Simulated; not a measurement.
# P₂H₃ (doublet): one geometry, many settings

What do other methods and options give for P₂H₃ (doublet) at this geometry, and how long do they take?

Program: an electronic-structure code, Gaussian basis. Level of theory: the settings change from run to run. These are calculated values, not measurements.

25 further runs of the same task are left out: 11 that didn't finish, 14 set aside as unsound or not needed.

## 1. What is computed

The geometry is a PBE0/def2-TZVP stationary point (not a proven minimum).

5 atoms, charge 0, spin multiplicity 2.

Atoms are counted from 1 here; the program's logs count them from 0.

Bond lengths: P1–P2 2.172 Å, P1–H3 1.420 Å, P1–H4 1.417 Å, P2–H5 1.425 Å. Angles: P2–P1–H3 99.9°, P2–P1–H4 97.1°, H3–P1–H4 95.4°, P1–P2–H5 91.8°.

## 2. HF/def2-mTZVP

in.yaml

```yaml
crystal:
  periodic: [false, false, false]
  atoms:
    - {symbol: P, position_ang: [0.093115, 0.049154, 1.058475]}
    - {symbol: P, position_ang: [-0.044225, -0.081602, -1.105068]}
    - {symbol: H, position_ang: [-1.047425, 0.851426, 1.327277]}
    - {symbol: H, position_ang: [-0.541730, -1.184578, 1.348326]}
    - {symbol: H, position_ang: [0.086751, 1.330267, -1.243818]}
basis:
  gaussian: {orbitals: def2-mTZVP, point_charges: [{charge: -1.00, position_ang: [4.084, 0.358, 0.945]}]}
magnetization: {spin_polarized: true, initial_magnetization: 1}
hamiltonian: {xc: hf}
accuracy: high
output: {orbitals: {seedname: orbitals}}
```

Started as:

```sh
$ dft run in.yaml --threads 1 --pin off --events-out ev --progress --plain --max-ram 2393MiB
```

The log of the run:

```text
Functional definition: HF
  name "HF"
  cite "Fock, Z. Phys. 61, 126 (1930) doi:10.1007/BF01340294"
  parent pbe
  exchange = exact_x
  correlation = 0
1017 factors; integrals over basis functions are off by at most 4.0e-9 eV
mean field evaluation 1: about -18589.3510 eV, gradient 8.9e0 eV
mean field evaluation 2: about -18589.3567 eV, gradient 8.9e0 eV
mean field evaluation 4: about -18590.5239 eV, gradient 1.7e0 eV
mean field evaluation 8: about -18590.6128 eV, gradient 1.8e-1 eV
mean field -18590.61510584 eV, -683.1925039680 hartree, gradient 4.9e-8 eV, S^2 0.764320; 0 other end points of the search recorded, 0 dependent functions left out
reference -18590.61510584 eV, -683.1925039680 hartree; 17, 16 occupied and 36, 37 virtual orbitals, 1017 factors
Total energy: -18590.61510584 eV, -683.1925039680 hartree
```

Run time: 3.1 s. Hardware: 1 thread of Intel Xeon at 2.50GHz, shared host.

From the report: ⟨S²⟩ of the determinant 0.764 (pure doublet: 0.75).

## 3. CASSCF(5,6)/6-31G*

in.yaml

```yaml
crystal:
  periodic: [false, false, false]
  atoms:
    - {symbol: P, position_ang: [0.093115, 0.049154, 1.058475]}
    - {symbol: P, position_ang: [-0.044225, -0.081602, -1.105068]}
    - {symbol: H, position_ang: [-1.047425, 0.851426, 1.327277]}
    - {symbol: H, position_ang: [-0.541730, -1.184578, 1.348326]}
    - {symbol: H, position_ang: [0.086751, 1.330267, -1.243818]}
basis:
  gaussian: {orbitals: "6-31G*"}
magnetization: {spin_polarized: false, initial_magnetization: 1}
correlation: {active_space: {window: {electrons: 5, orbitals: 6}, states: [{multiplicity: 2, weights: [0.5, 1, 1, 1]}]}}
accuracy: high
```

The command is unchanged.

The log of the run:

```text
Functional definition: HF
  name "HF"
  cite "Fock, Z. Phys. 61, 126 (1930) doi:10.1007/BF01340294"
  parent pbe
  exchange = exact_x
  correlation = 0
872 factors; integrals over basis functions are off by at most 4.0e-9 eV
mean field evaluation 1: about -18588.4722 eV, gradient 1.1e1 eV
mean field evaluation 2: about -18588.5081 eV, gradient 1.1e1 eV
mean field evaluation 4: about -18589.4726 eV, gradient 1.5e0 eV
mean field evaluation 8: about -18589.4935 eV, gradient 4.3e-2 eV
mean field -18589.49359544 eV, -683.1512892213 hartree, gradient 1.4e-8 eV, S^2 0.750000; 0 other end points of the search recorded, 0 dependent functions left out
reference -18589.49359544 eV, -683.1512892213 hartree; 17, 16 occupied and 27, 28 virtual orbitals, 872 factors
state -18590.03301755 eV, -683.1711126179 hartree
state -18587.35625184 eV, -683.0727432926 hartree
state -18585.34464911 eV, -682.9988182558 hartree
state -18584.95846141 eV, -682.9846261195 hartree
Total energy: -18586.47882033 eV, -683.0404982791 hartree
```

Wall time 27 s (1 thread of Intel Xeon at 2.50GHz, shared host).

From the report: 300 determinants; active occupations (of the averaged states) 1.71, 1.64, 1.28, 0.33, 0.02, 0.01.

## 4. BCCD on ROHF/cc-pVDZ

Edit in.yaml of step 3 so:

```diff
@@ -9,5 +9,4 @@
 basis:
-  gaussian: {orbitals: "6-31G*"}
+  gaussian: {orbitals: cc-pVDZ}
 magnetization: {spin_polarized: false, initial_magnetization: 1}
-correlation: {active_space: {window: {electrons: 5, orbitals: 6}, states: [{multiplicity: 2, weights: [0.5, 1, 1, 1]}]}}
-accuracy: high
+correlation: {method: bccd, electrons: valence}
```

Same command.

The log of the run, shortened:

```text
Functional definition: HF
  name "HF"
  cite "Fock, Z. Phys. 61, 126 (1930) doi:10.1007/BF01340294"
  parent pbe
[...]
517 factors; integrals over basis functions are off by at most 1.2e-3 eV
[...]
mean field -18590.65444218 eV, -683.1939495520 hartree, gradient 1.0e-6 eV, S^2 0.750000; 1 other end points of the search recorded, 0 dependent functions left out
[...]
determinant -18590.65444218 eV, -683.1939495520 hartree, with singles and doubles -18598.04890656 eV, -683.4656911057 hartree
determinant -18587.84321974 eV, -683.0906390329 hartree, with singles and doubles -18595.38869654 eV, -683.3679301907 hartree
10 core orbitals not correlated: weight in the atoms' cores, before any rotation towards them, 1.000 or more for the frozen orbitals, at most 0.000 for the correlated occupied ones
reference -18590.65444218 eV, -683.1939495520 hartree; 7, 6 occupied and 34, 35 virtual orbitals, 517 factors
second order -6.18489620 eV of doubles, -0.07304890 eV of singles
cycle   1  -7.38930737 eV  change    5.2e-3 eV  update   4.9e-3
[...]
cycle   9  -7.38703133 eV  change    4.9e-6 eV  update   1.3e-5
Total energy: -18598.04147351 eV, -683.4654179462 hartree
```

It took 9.5 s on 1 thread of Intel Xeon at 2.50GHz, shared host.

From the report: correlation -7.3870 eV; largest double amplitude 0.04.

## 5. CCSD(T) on UHF/6-31++G**

Edit in.yaml of step 4 so:

```diff
@@ -9,4 +9,5 @@
 basis:
-  gaussian: {orbitals: cc-pVDZ}
-magnetization: {spin_polarized: false, initial_magnetization: 1}
-correlation: {method: bccd, electrons: valence}
+  gaussian: {orbitals: "6-31++G**"}
+magnetization: {spin_polarized: true, initial_magnetization: 1}
+correlation: {method: ccsd_t, electrons: outside_noble_gas}
+output: {forces: true}
```

Launched as before.

The log of the run, shortened:

```text
Functional definition: HF
  name "HF"
  cite "Fock, Z. Phys. 61, 126 (1930) doi:10.1007/BF01340294"
  parent pbe
[...]
565 factors; integrals over basis functions are off by at most 9.4e-4 eV
[...]
mean field -18589.83241335 eV, -683.1637405497 hartree, gradient 2.0e-6 eV, S^2 0.764757; 1 other end points of the search recorded, 0 dependent functions left out
determinant -18589.83241335 eV, -683.1637405497 hartree, with singles and doubles -18596.64800280 eV, -683.4142088422 hartree
determinant -18587.12591853 eV, -683.0642786994 hartree, with singles and doubles -18594.01926631 eV, -683.3176045579 hartree
10 core orbitals not correlated: weight in the atoms' cores, before any rotation towards them, 1.000 or more for the frozen orbitals, at most 0.000 for the correlated occupied ones
reference -18589.83241335 eV, -683.1637405497 hartree; 7, 6 occupied and 47, 48 virtual orbitals, 565 factors
second order -5.71278536 eV of doubles, -0.00000000 eV of singles
cycle   1  -6.80024549 eV  change   -1.0e-1 eV  update   1.7e-2
[...]
cycle  13  -6.81117294 eV  change   -2.3e-7 eV  update   6.9e-7
perturbative correction -0.20534265 eV, -0.0075462032 hartree
[...]
Total energy: -18596.84892894 eV, -683.4215927416 hartree
Atom 0 at     0.093115     0.049154     1.058475 Å, force    -0.266495    -0.087387     0.477130 eV/Å
Atom 1 at    -0.044225    -0.081602    -1.105068 Å, force     0.026273     0.148577    -0.472539 eV/Å
Atom 2 at    -1.047425     0.851426     1.327277 Å, force     0.144411    -0.058459     0.012015 eV/Å
Atom 3 at    -0.541730    -1.184578     1.348326 Å, force     0.107924     0.131321     0.016156 eV/Å
Atom 4 at     0.086751     1.330267    -1.243818 Å, force    -0.012114    -0.134053    -0.032762 eV/Å
Dipole moment:    -0.154171     0.087366     0.089194 e Å
```

Wall time 31 s (1 thread of Intel Xeon at 2.50GHz, shared host); peak memory 0.28 GiB.

From the report: ⟨S²⟩ of the determinant 0.765 (pure doublet: 0.75); correlation -7.0165 eV; T1 0.017; largest double amplitude 0.03.

## 6. The runs in one table

Where basis and cores are those of an earlier UCCSDT(Q)/cc-pVDZ run (-18598.3161 eV), and the state is the same kind, the miss against it is given.

| level | correlated | functions | energy (eV) | from UCCSDT(Q) (meV) | time |
| --- | --- | --- | --- | --- | --- |
| HF/def2-mTZVP (beside a point charge) |  | 53 | -18590.6151 |  | 3.1 s |
| CASSCF(5,6)/6-31G* (mean of several states) |  | 44 | -18586.4788 |  | 27 s |
| BCCD on ROHF/cc-pVDZ | valence | 51 | -18598.0415 | 274.7 | 9.5 s |
| CCSD(T) on UHF/6-31++G** | outside noble gas | 64 | -18596.8489 |  | 31 s |

## 7. Results

| quantity | value |
| --- | --- |
| runs | 4 |
| quickest | HF/def2-mTZVP (beside a point charge), 3.1 s |
| slowest | CCSD(T) on UHF/6-31++G**, 31 s |

What this shows: Total energies in different bases, with other cores or another treatment of relativity can't be set against each other. CCSD(T) on UHF/6-31++G** took 10 times as long as HF/def2-mTZVP (beside a point charge); the jobs differ in more than the method.
